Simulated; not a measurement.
# C₄H₉NO: one molecule under many settings, part 2 of 2

Gaussian basis; the settings change from run to run. The steps go on from the part before.

### Step 7. B2PLYP/cc-pVTZ-DK

in.yaml

```yaml
crystal:
  periodic: [false, false, false]
  atoms:
    - {symbol: C, position_ang: [-1.693354, -1.442890, -0.412036]}
    - {symbol: C, position_ang: [-0.238459, -1.043529, -0.245390]}
    - {symbol: C, position_ang: [-0.071388, 0.444471, 0.004573]}
    - {symbol: C, position_ang: [1.381596, 0.872082, 0.035368]}
    - {symbol: N, position_ang: [1.652452, 1.937266, 0.831883]}
    - {symbol: O, position_ang: [2.242531, 0.321782, -0.617791]}
    - {symbol: H, position_ang: [-2.150379, -0.924977, -1.260273]}
    - {symbol: H, position_ang: [-2.281381, -1.198987, 0.477700]}
    - {symbol: H, position_ang: [-1.791340, -2.516183, -0.588191]}
    - {symbol: H, position_ang: [0.339314, -1.310075, -1.132935]}
    - {symbol: H, position_ang: [0.210389, -1.599090, 0.584165]}
    - {symbol: H, position_ang: [-0.578306, 0.742878, 0.928629]}
    - {symbol: H, position_ang: [-0.548536, 1.011009, -0.805173]}
    - {symbol: H, position_ang: [0.938144, 2.403387, 1.358624]}
    - {symbol: H, position_ang: [2.588726, 2.302855, 0.840834]}
basis:
  gaussian: {orbitals: cc-pVTZ-DK}
hamiltonian: {xc: {name: B2PLYP}}
```

Command:

```sh
$ dft run in.yaml --threads 2 --pin off --events-out ev --progress --plain --max-ram 32768MiB --backend cuda --devices 0, --max-vram 18GiB
```

Log, cut to the lines that bear on the results:

```text
Functional definition: B2PLYP
  name "B2PLYP"
  cite "Grimme, J. Chem. Phys. 124, 034108 (2006) doi:10.1063/1.2148954"
  cite "Becke, Phys. Rev. A 38, 3098 (1988) doi:10.1103/PhysRevA.38.3098"
  cite "Lee, Yang & Parr, Phys. Rev. B 37, 785 (1988) doi:10.1103/PhysRevB.37.785"
[...]
1747 factors; integrals over basis functions are off by at most 1.0e-3 eV
[...]
mean field -7822.84707849 eV, -287.4843276181 hartree, gradient 7.4e-6 eV, S^2 0.000000; 0 other end points of the search recorded, 0 dependent functions left out
6 core orbitals not correlated: weight in the atoms' cores, before any rotation towards them, 1.000 or more for the frozen orbitals, at most 0.000 for the correlated occupied ones
reference -7822.84725531 eV, -287.4843341164 hartree; 18, 18 occupied and 282, 282 virtual orbitals, 1747 factors
second order -37.01510547 eV of doubles, -0.00000000 eV of singles
Total energy: -7832.84133379 eV, -287.8516097262 hartree
Relativity: scalar
```

Wall time 4.5 s (1 × H100 (card shared with other runs) with 2 threads of AMD EPYC 7R13, shared host); peak host memory 1.3 GiB.

### Step 8. r2SCAN0/STO-3G

Set apart from the defaults: multiplicity 3, a grid of angular degree 47, D4 dispersion, high accuracy, the search for lower states set to full.

in.yaml, as its differences from that of step 7:

```diff
@@ -19,3 +19,7 @@
 basis:
-  gaussian: {orbitals: cc-pVTZ-DK}
-hamiltonian: {xc: {name: B2PLYP}}
+  gaussian: {orbitals: STO-3G, final_grid: {core_spheres: 20, valence_spheres: 16, degree: 47}}
+magnetization: {spin_polarized: true, initial_magnetization: 2}
+hamiltonian: {xc: {name: r2SCAN0}, dispersion: d4}
+accuracy: high
+scf: {lower_state_search: full}
+output: {forces: true}
```

Command:

```sh
$ dft run in.yaml --threads 2 --pin off --events-out ev --progress --plain --max-ram 32768MiB --backend cpu
```

Log, cut to the lines that bear on the results:

```text
Functional definition: r2SCAN0
  name "r2SCAN0"
  cite "Bursch, Neugebauer, Ehlert & Grimme, J. Chem. Phys. 156, 134105 (2022) doi:10.1063/5.0086040"
  cite "Furness, Kaplan, Ning, Perdew & Sun, J. Phys. Chem. Lett. 11, 8208 (2020) doi:10.1021/acs.jpclett.0c02405"
  cite "Furness, Kaplan, Ning, Perdew & Sun, J. Phys. Chem. Lett. 11, 9248 (2020) doi:10.1021/acs.jpclett.0c03077"
  parent r2scan
[...]
857 factors; integrals over basis functions are off by at most 4.2e-9 eV
[...]
mean field -7723.55099248 eV, -283.8352637629 hartree, gradient 2.6e-8 eV, S^2 2.002419; 10 other end points of the search recorded, 0 dependent functions left out
[...]
reference -7723.55099342 eV, -283.8352637974 hartree; 25, 23 occupied and 14, 16 virtual orbitals, 857 factors
Total energy: -7723.63312787 eV, -283.8382821828 hartree
[...]
Atom 5 at     2.242531     0.321782    -0.617791 Å, force    10.865572    -7.012050    -8.330338 eV/Å
Atom 6 at    -2.150379    -0.924977    -1.260273 Å, force     0.065794     0.036069    -0.002570 eV/Å
Atom 7 at    -2.281381    -1.198987     0.477700 Å, force     0.100434     0.040917     0.035595 eV/Å
Atom 8 at    -1.791340    -2.516183    -0.588191 Å, force     0.054342    -0.069321    -0.006977 eV/Å
Atom 9 at     0.339314    -1.310075    -1.132935 Å, force    -0.046573    -0.104188    -0.252449 eV/Å
Atom 10 at     0.210389    -1.599090     0.584165 Å, force    -0.031653    -0.040432     0.111520 eV/Å
Atom 11 at    -0.578306     0.742878     0.928629 Å, force     0.176020     0.010908     0.206568 eV/Å
Atom 12 at    -0.548536     1.011009    -0.805173 Å, force    -0.642766    -0.084868    -0.237371 eV/Å
Atom 13 at     0.938144     2.403387     1.358624 Å, force    -0.691726     0.414901     0.415372 eV/Å
Atom 14 at     2.588726     2.302855     0.840834 Å, force     0.785575     0.650625     0.203494 eV/Å
Dipole moment:    -0.118439     0.207789     0.174194 e Å
```

It took 24 s on 2 threads of AMD EPYC 7R13, shared host; peak memory 0.29 GiB.

Largest force 15.383 eV/Å, dipole 1.42 D, ⟨S²⟩ 2.002.

### Step 9. r2SCAN0/def2-TZVPP

Set apart from the defaults: charge +1, multiplicity 2, atoms shaken by 0.08 Å, a grid of angular degree 47, D3(BJ) dispersion.

in.yaml

```yaml
crystal:
  periodic: [false, false, false]
  atoms:
    - {symbol: C, position_ang: [-1.570170, -1.466248, -0.312014]}
    - {symbol: C, position_ang: [-0.431847, -1.051535, -0.204000]}
    - {symbol: C, position_ang: [-0.185258, 0.395003, -0.066009]}
    - {symbol: C, position_ang: [1.348082, 0.867789, 0.038802]}
    - {symbol: N, position_ang: [1.630417, 1.983334, 0.776624]}
    - {symbol: O, position_ang: [2.111009, 0.385219, -0.524516]}
    - {symbol: H, position_ang: [-2.288799, -0.848061, -1.140935]}
    - {symbol: H, position_ang: [-2.353402, -1.109247, 0.355201]}
    - {symbol: H, position_ang: [-1.679083, -2.518311, -0.451361]}
    - {symbol: H, position_ang: [0.244255, -1.311978, -1.181375]}
    - {symbol: H, position_ang: [0.011861, -1.576084, 0.509937]}
    - {symbol: H, position_ang: [-0.499400, 0.759477, 0.896838]}
    - {symbol: H, position_ang: [-0.596243, 1.069729, -0.729290]}
    - {symbol: H, position_ang: [0.979882, 2.449790, 1.526695]}
    - {symbol: H, position_ang: [2.397772, 2.176464, 0.919902]}
basis:
  gaussian: {orbitals: def2-TZVPP, final_grid: {core_spheres: 20, valence_spheres: 16, degree: 47}}
total_charge: 1
magnetization: {spin_polarized: true, initial_magnetization: 1}
hamiltonian: {xc: {name: r2SCAN0}, dispersion: d3bj}
output: {forces: true}
```

Command:

```sh
$ dft run in.yaml --threads 2 --pin off --events-out ev --progress --plain --max-ram 32768MiB --backend cuda --devices 0, --max-vram 18GiB
```

Log, cut to the lines that bear on the results:

```text
Warning: the engine holds no damping parameters fitted to this dispersion correction and functional, so the run takes those fitted to r2scan0 beside the three-body term, which d3bj leaves out (hamiltonian.dispersion, under Limitations)
Functional definition: r2SCAN0
  name "r2SCAN0"
  cite "Bursch, Neugebauer, Ehlert & Grimme, J. Chem. Phys. 156, 134105 (2022) doi:10.1063/5.0086040"
  cite "Furness, Kaplan, Ning, Perdew & Sun, J. Phys. Chem. Lett. 11, 8208 (2020) doi:10.1021/acs.jpclett.0c02405"
  cite "Furness, Kaplan, Ning, Perdew & Sun, J. Phys. Chem. Lett. 11, 9248 (2020) doi:10.1021/acs.jpclett.0c03077"
  parent r2scan
[...]
1557 factors; their error is unknown
[...]
mean field -7814.53842008 eV, -287.1789900536 hartree, gradient 1.8e-5 eV, S^2 0.758577; 5 other end points of the search recorded, 0 dependent functions left out
[...]
reference -7814.53843090 eV, -287.1789904513 hartree; 24, 23 occupied and 288, 289 virtual orbitals, 1557 factors
[...]
Atom 4 at     1.630417     1.983334     0.776624 Å, force   -20.203630    -2.881001    -0.422201 eV/Å
Atom 5 at     2.111009     0.385219    -0.524516 Å, force    12.511634    -9.252588    -9.927309 eV/Å
Atom 6 at    -2.288799    -0.848061    -1.140935 Å, force     1.969012    -1.775435     0.939843 eV/Å
Atom 7 at    -2.353402    -1.109247     0.355201 Å, force    -0.038960    -0.296495     1.337964 eV/Å
Atom 8 at    -1.679083    -2.518311    -0.451361 Å, force    -0.382296    -0.578958     0.071698 eV/Å
Atom 9 at     0.244255    -1.311978    -1.181375 Å, force    -1.011572     0.030441     1.811315 eV/Å
Atom 10 at     0.011861    -1.576084     0.509937 Å, force     2.868331    -2.146568     3.297468 eV/Å
Atom 11 at    -0.499400     0.759477     0.896838 Å, force    -0.780717    -0.002676     0.547453 eV/Å
Atom 12 at    -0.596243     1.069729    -0.729290 Å, force    -0.681171     1.087664    -2.059119 eV/Å
Atom 13 at     0.979882     2.449790     1.526695 Å, force     1.392982    -1.856806    -2.503886 eV/Å
Atom 14 at     2.397772     2.176464     0.919902 Å, force    17.967669     4.126203     2.712279 eV/Å
Dipole moment:    -0.274451     0.308986     0.411913 e Å
```

It took 10 s on 1 × H100 (card shared with other runs) with 2 threads of AMD EPYC 7R13, shared host; peak host memory 1 GiB.

Largest force 20.412 eV/Å, ⟨S²⟩ 0.759.

### Step 10. PBE-QIDH/aug-cc-pVTZ

Set apart from the defaults: charge +1, multiplicity 2, a point charge of -1.00 e beside it, the search for lower states set to full.

in.yaml

```yaml
crystal:
  periodic: [false, false, false]
  atoms:
    - {symbol: C, position_ang: [-1.693354, -1.442890, -0.412036]}
    - {symbol: C, position_ang: [-0.238459, -1.043529, -0.245390]}
    - {symbol: C, position_ang: [-0.071388, 0.444471, 0.004573]}
    - {symbol: C, position_ang: [1.381596, 0.872082, 0.035368]}
    - {symbol: N, position_ang: [1.652452, 1.937266, 0.831883]}
    - {symbol: O, position_ang: [2.242531, 0.321782, -0.617791]}
    - {symbol: H, position_ang: [-2.150379, -0.924977, -1.260273]}
    - {symbol: H, position_ang: [-2.281381, -1.198987, 0.477700]}
    - {symbol: H, position_ang: [-1.791340, -2.516183, -0.588191]}
    - {symbol: H, position_ang: [0.339314, -1.310075, -1.132935]}
    - {symbol: H, position_ang: [0.210389, -1.599090, 0.584165]}
    - {symbol: H, position_ang: [-0.578306, 0.742878, 0.928629]}
    - {symbol: H, position_ang: [-0.548536, 1.011009, -0.805173]}
    - {symbol: H, position_ang: [0.938144, 2.403387, 1.358624]}
    - {symbol: H, position_ang: [2.588726, 2.302855, 0.840834]}
basis:
  gaussian: {orbitals: aug-cc-pVTZ, point_charges: [{charge: -1.00, position_ang: [6.014, -0.695, 0.371]}]}
total_charge: 1
magnetization: {spin_polarized: true, initial_magnetization: 1}
hamiltonian: {xc: {name: PBE-QIDH}}
scf: {lower_state_search: full}
output: {forces: true}
```

Same command.

Log, cut to the lines that bear on the results:

```text
Functional definition: PBE-QIDH
  name "PBE-QIDH"
  cite "Brémond, Sancho-García, Pérez-Jiménez & Adamo, J. Chem. Phys. 141, 031101 (2014) doi:10.1063/1.4890314"
  cite "Perdew, Burke & Ernzerhof, Phys. Rev. Lett. 77, 3865 (1996) doi:10.1103/PhysRevLett.77.3865"
[...]
2733 factors; integrals over basis functions are off by at most 1.0e-3 eV
[...]
mean field -7807.57236467 eV, -286.9229922389 hartree, gradient 2.5e-6 eV, S^2 0.759856; 5 other end points of the search recorded, 0 dependent functions left out
6 core orbitals not correlated: weight in the atoms' cores, before any rotation towards them, 1.000 or more for the frozen orbitals, at most 0.000 for the correlated occupied ones
reference -7807.57238224 eV, -286.9229928847 hartree; 18, 17 occupied and 459, 460 virtual orbitals, 2733 factors
second order -32.88399821 eV of doubles, -0.00000000 eV of singles
[...]
Atom 5 at     2.242531     0.321782    -0.617791 Å, force     1.343449    -1.245252    -1.286447 eV/Å
Atom 6 at    -2.150379    -0.924977    -1.260273 Å, force     0.095047    -0.100520     0.136548 eV/Å
Atom 7 at    -2.281381    -1.198987     0.477700 Å, force     0.139337    -0.052705    -0.131645 eV/Å
Atom 8 at    -1.791340    -2.516183    -0.588191 Å, force     0.114223     0.240697     0.058262 eV/Å
Atom 9 at     0.339314    -1.310075    -1.132935 Å, force    -0.142083    -0.055820     0.040424 eV/Å
Atom 10 at     0.210389    -1.599090     0.584165 Å, force    -0.074108     0.117917    -0.150999 eV/Å
Atom 11 at    -0.578306     0.742878     0.928629 Å, force     0.532057     0.082891    -0.071724 eV/Å
Atom 12 at    -0.548536     1.011009    -0.805173 Å, force     0.318268    -0.016472     0.043250 eV/Å
Atom 13 at     0.938144     2.403387     1.358624 Å, force    -0.119538    -0.255998    -0.120009 eV/Å
Atom 14 at     2.588726     2.302855     0.840834 Å, force     0.183766     0.018079     0.158573 eV/Å
Dipole moment:     0.627983     0.827852     0.383776 e Å
```

It took 28 s on 1 × H100 (card shared with other runs) with 2 threads of AMD EPYC 7R13, shared host; peak host memory 4 GiB.

Largest force 5.574 eV/Å, ⟨S²⟩ 0.760.

### Step 11. The runs in one table

```tsv
level	charge	multiplicity	geometry	functions	energy (eV)	time
r2SCAN/ANO-RCC-VTZP	0	1	relaxed	306	-7833.558	7 s
r2SCAN/aug-cc-pVDZ	0	1	relaxed	219	-7829.206	7 s
RPA/def2-mTZVP	0	1	relaxed	146	-7813.803	1.1 s
B2GP-PLYP/STO-3G	0	1	relaxed, point charge	39	-7716.412	1.1 s
B2PLYP/def2-SVPD	0	1	relaxed	195	-7819.450	11 s
B2PLYP/cc-pVTZ-DK	0	1	relaxed	306	-7832.841	4.5 s
r2SCAN0/STO-3G	0	3	relaxed	39	-7723.633	24 s
r2SCAN0/def2-TZVPP	1	2	shaken	312	-7814.634	10 s
PBE-QIDH/aug-cc-pVTZ	1	2	relaxed, point charge	483	-7818.534	28 s
```

### Step 12. What came out

What follows sums up all 2 parts.

| quantity | value |
| --- | --- |
| runs | 9 |
| quickest | B2GP-PLYP/STO-3G, 1.1 s |
| slowest | PBE-QIDH/aug-cc-pVTZ, 28 s |
| spread of total energies, same state and geometry | 19.8 eV |
| dipole, same state and geometry | 3.60 to 3.66 D |

What this shows: Run time spans a factor of 26, from B2GP-PLYP/STO-3G to PBE-QIDH/aug-cc-pVTZ. The jobs differ in tasks and options as well as level. At the PBE0-D4/def2-TZVP geometry and in the same state, runs without warnings or point charges leave forces up to 0.92 eV/Å (B2PLYP/def2-SVPD).
